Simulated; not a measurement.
We consider rock-salt BaSe, described by LC-ωPBE (plane waves, PAW).

Numerical settings: plane-wave cutoff 460 eV, 8×8×8 k mesh, Fermi–Dirac smearing 0.01 eV, scalar-relativistic PAW data made under PBE.

A third-order Birch–Murnaghan fit to the energies gives V0 = 36.144 Å³/atom, B0 = 40.7 GPa, B′ = 4.5.

```json
[
 {"V (Å³/atom)": "34.344", "P (GPa)": "(withheld)"},
 {"V (Å³/atom)": "35.276", "P (GPa)": "(withheld)"},
 {"V (Å³/atom)": "36.152", "P (GPa)": "-0.009"},
 {"V (Å³/atom)": "37.056", "P (GPa)": "(withheld)"},
 {"V (Å³/atom)": "37.960", "P (GPa)": "-1.789"}
]
```

**Question.** Estimate the withheld pressures from this fit; the answers are the runs' own values.

**Answer.** 
- 34.344, P (GPa): 2.330
- 35.276, P (GPa): 1.044
- 37.056, P (GPa): -0.960

The formula P = (3/2) B0 (x^(7/3) − x^(5/3)) [1 + (3/4)(B′ − 4)(x^(2/3) − 1)] with x = V0/V meets the computed pressures within 0.01 GPa when these rounded values are put in.

Measured, for comparison: equilibrium volume per atom 35.85 Å³/atom (room temperature, no zero-point or thermal correction; as tabulated in Lucero et al. (2012), arXiv:1111.4515). Computed (rounded) less measured: equilibrium volume per atom +0.8 %.

Spin–orbit coupling is not included.

The program is a first-principles code.
